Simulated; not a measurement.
# AlHO (singlet): one geometry, many settings at distance Al1–O2 = 2.179 Å

Aim: run AlHO (singlet) at one geometry under a spread of methods and options, and see what each costs and gives.

Method: the settings change from run to run; program: unnamed code, Gaussian basis.

43 further runs of the same task are left out: 21 for a known fault of the program, 16 that didn't finish, 6 set aside as unsound or not needed.

### Step 1. The system

The geometry derives from a PBE0/def2-TZVP stationary point (not a proven minimum). One bond is set to the value named and the two fragments are kept rigid.

3 atoms, charge 0, spin multiplicity 1.

Atoms are counted from 1 here; the program's logs count them from 0.

Bond lengths: Al1–O2 2.179 Å, Al1–H3 1.568 Å. Angles: O2–Al1–H3 180.0°.

### Step 2. CISD/6-31G

in.yaml

```yaml
crystal:
  periodic: [false, false, false]
  atoms:
    - {symbol: Al, position_ang: [0.000000, 0.000000, 0.203555]}
    - {symbol: O, position_ang: [0.000000, 0.000000, -1.975445]}
    - {symbol: H, position_ang: [0.000000, 0.000000, 1.771890]}
basis:
  gaussian: {orbitals: 6-31G}
correlation: {active_space: {ras: {orbitals: [5, 0, 13], electrons: 10, max_holes: 2, max_particles: 2}, fixed_orbitals: true}}
accuracy: high
```

Started as:

```bash
dft run in.yaml --threads 1 --pin off --events-out ev --progress --plain --max-ram 2393MiB
```

Standard output:

```text
Functional definition: HF
  name "HF"
  cite "Fock, Z. Phys. 61, 126 (1930) doi:10.1007/BF01340294"
  parent pbe
  exchange = exact_x
  correlation = 0
462 factors; integrals over basis functions are off by at most 2.8e-9 eV
mean field evaluation 1: about -8619.3983 eV, gradient 5.8e1 eV
mean field evaluation 2: about -8619.3987 eV, gradient 5.8e1 eV
mean field evaluation 4: about -8628.5349 eV, gradient 1.8e1 eV
mean field evaluation 8: about -8630.2551 eV, gradient 1.1e0 eV
mean field evaluation 16: about -8630.2571 eV, gradient 5.6e-8 eV
mean field evaluation 32: about -8628.7886 eV, gradient 2.0e1 eV
mean field -8630.25707876 eV, -317.1560978461 hartree, gradient 5.6e-8 eV, S^2 0.000000; 4 other end points of the search recorded, 0 dependent functions left out
reference -8630.25707876 eV, -317.1560978461 hartree; 11, 11 occupied and 13, 13 virtual orbitals, 462 factors
state -8635.31373098 eV, -317.3419263878 hartree
Total energy: -8635.31373098 eV, -317.3419263878 hartree
```

It took 0.69 s on 1 thread of Arm Neoverse V1, shared host.

From the report: 1,764 determinants.

### Step 3. MP2 on RHF/6-31G

Changes to in.yaml since step 2:

```diff
@@ -8,3 +8,3 @@
   gaussian: {orbitals: 6-31G}
-correlation: {active_space: {ras: {orbitals: [5, 0, 13], electrons: 10, max_holes: 2, max_particles: 2}, fixed_orbitals: true}}
-accuracy: high
+magnetization: {spin_polarized: false}
+correlation: {method: mp2, electrons: valence}
```

Same command.

Standard output, shortened:

```text
Functional definition: HF
  name "HF"
  cite "Fock, Z. Phys. 61, 126 (1930) doi:10.1007/BF01340294"
  parent pbe
[...]
245 factors; integrals over basis functions are off by at most 1.7e-4 eV
[...]
mean field -8630.25698910 eV, -317.1560945513 hartree, gradient 6.8e-6 eV, S^2 0.000000; 4 other end points of the search recorded, 0 dependent functions left out; unrestricted orbitals would lower it
6 core orbitals not correlated: weight in the atoms' cores, before any rotation towards them, 1.000 or more for the frozen orbitals, at most 0.000 for the correlated occupied ones
reference -8630.25698910 eV, -317.1560945513 hartree; 5, 5 occupied and 13, 13 virtual orbitals, 245 factors
second order -4.73043629 eV of doubles, -0.00000000 eV of singles
Total energy: -8634.98742539 eV, -317.3299348785 hartree
```

Run time: 0.18 s. Hardware: 1 thread of Arm Neoverse V1, shared host.

### Step 4. NEVPT2(2,6)/6-31G

Changes to in.yaml since step 3:

```diff
@@ -8,3 +8,3 @@
   gaussian: {orbitals: 6-31G}
-magnetization: {spin_polarized: false}
-correlation: {method: mp2, electrons: valence}
+correlation: {method: sc_nevpt2, electrons: all, active_space: {window: {electrons: 2, orbitals: 6}}}
+scf: {lower_state_search: off}
```

The command is unchanged.

Standard output, shortened:

```text
Functional definition: HF
  name "HF"
  cite "Fock, Z. Phys. 61, 126 (1930) doi:10.1007/BF01340294"
  parent pbe
[...]
245 factors; integrals over basis functions are off by at most 1.7e-4 eV
[...]
mean field -8630.25698910 eV, -317.1560945513 hartree, gradient 6.8e-6 eV, S^2 0.000000; 0 other end points of the search recorded, 0 dependent functions left out
reference -8630.25698910 eV, -317.1560945513 hartree; 11, 11 occupied and 13, 13 virtual orbitals, 245 factors
state -8631.54077497 eV, -317.2032728118 hartree
state -8631.54077497 eV, -317.2032728118 hartree; corrected -8635.55826795 eV, -317.3509129554 hartree
Total energy: -8635.55826795 eV, -317.3509129554 hartree
Checks for a lower state left out: stability, starts, cluster_reference, orbital_swaps, neighbouring_geometries, increment
```

Run time: 0.3 s. Hardware: 1 thread of Arm Neoverse V1, shared host.

From the report: 18 determinants; active occupations 1.82, 0.17, 0.00, 0.00, 0.00, 0.00.

### Step 5. MP2 on UHF/6-31G*

in.yaml

```yaml
crystal:
  periodic: [false, false, false]
  atoms:
    - {symbol: Al, position_ang: [0.000000, 0.000000, 0.203555]}
    - {symbol: O, position_ang: [0.000000, 0.000000, -1.975445]}
    - {symbol: H, position_ang: [0.000000, 0.000000, 1.771890]}
basis:
  gaussian: {orbitals: "6-31G*"}
magnetization: {spin_polarized: true, initial_magnetization: 0}
correlation: {method: mp2, electrons: all}
```

Launched as before.

Standard output, shortened:

```text
Functional definition: HF
  name "HF"
  cite "Fock, Z. Phys. 61, 126 (1930) doi:10.1007/BF01340294"
  parent pbe
[...]
322 factors; integrals over basis functions are off by at most 8.4e-4 eV
[...]
mean field -8631.59842812 eV, -317.2053915258 hartree, gradient 1.8e-6 eV, S^2 0.917069; 27 other end points of the search recorded, 0 dependent functions left out
reference -8631.59842812 eV, -317.2053915258 hartree; 11, 11 occupied and 25, 25 virtual orbitals, 322 factors
second order -5.53325149 eV of doubles, -0.00000000 eV of singles
Total energy: -8637.13167961 eV, -317.4087347676 hartree
```

It took 2 s on 1 thread of Arm Neoverse V1, shared host.

From the report: ⟨S²⟩ of the determinant 0.917 (pure singlet: 0.00). The determinant is far from a pure spin state, so its energy mixes those of several spin states (harmless only where they are near-degenerate, as at dissociation).

### Step 6. The runs in one table

Where basis and cores are those of an earlier FCI/6-31G run (-8636.4805 eV), and the state is the same kind, the miss against it is given.

```
            level         correlated  functions  energy (eV)  from FCI (meV)    time
       CISD/6-31G  outside noble gas         24   -8635.3137          1166.8  0.69 s
 MP2 on RHF/6-31G            valence         24   -8634.9874          1493.1  0.18 s
NEVPT2(2,6)/6-31G                all         24   -8635.5583                   0.3 s
MP2 on UHF/6-31G*                all         36   -8637.1317                     2 s
```

### Step 7. Results

| quantity | value |
| --- | --- |
| runs | 4 |
| quickest | MP2 on RHF/6-31G, 0.18 s |
| slowest | MP2 on UHF/6-31G*, 2 s |

**Reading.** Total energies in different bases, with other cores or another treatment of relativity can't be set against each other. MP2 on UHF/6-31G* took 11 times as long as MP2 on RHF/6-31G; the jobs differ in more than the method. Among the correlated runs with a miss given, it spans +1167 to +1493 meV.
